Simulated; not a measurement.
## Rock-salt ScN

Computed with rVV10 (PAW).

Settings: plane-wave cutoff 520 eV, 14×14×14 k mesh, Fermi–Dirac smearing 0.01 eV, scalar-relativistic PAW data made under PBE.

Cell (relaxed at this level):

```
CELL_PARAMETERS angstrom
      0.00000     2.26496     2.26496
      2.26496     0.00000     2.26496
      2.26496     2.26496     0.00000
ATOMIC_POSITIONS crystal
  Sc 0.00000 0.00000 0.00000
  N  0.50000 0.50000 0.50000
```

| Property | Value |
|---|---|
| bulk modulus | 198 GPa |
| band gap | 0.03 eV (under three smearing widths, so not firm) |
| smallest direct gap on the k points sampled | 0.93 eV |
| direct gap at Γ | 2.37 eV |
| pressure derivative B′ of the bulk modulus | 4.1 |

Measured, for comparison: band gap 0.9 ± 0.1 eV (temperature not stated, not corrected to a static lattice, indirect Γ-X, our sources range from 0.90 to 1.30; as tabulated in Qteish et al. (2006), arXiv:cond-mat/0611435). Computed (rounded) less measured: band gap not scored (sources differ).

The computed numbers hold no vibrational or temperature effects.
